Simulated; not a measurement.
We consider rock-salt SrSe, described by PBE-D4 (plane waves, PAW).

Run with plane-wave cutoff 520 eV, 10×10×10 k mesh, Fermi–Dirac smearing 0.01 eV, scalar-relativistic PAW data made under PBE.

Computed at the level's own relaxed cell.

Q: Give the computed Γ–Γ gap, smallest direct gap on the k points sampled and equilibrium volume per atom.

A: 
- Γ–Γ gap = 3.02 eV
- smallest direct gap on the k points sampled = 2.76 eV
- equilibrium volume per atom = 30.26 Å³/atom

Measured, for comparison: equilibrium volume per atom 30.28 Å³/atom (room temperature, not corrected to a static lattice; as tabulated in Lucero et al. (2012), arXiv:1111.4515). Computed (rounded) less measured: equilibrium volume per atom -0.1 %.

Spin–orbit coupling is not included.

The computed numbers hold no vibrational or temperature effects.

Cost on a shared machine: around 50 core-seconds (rough).
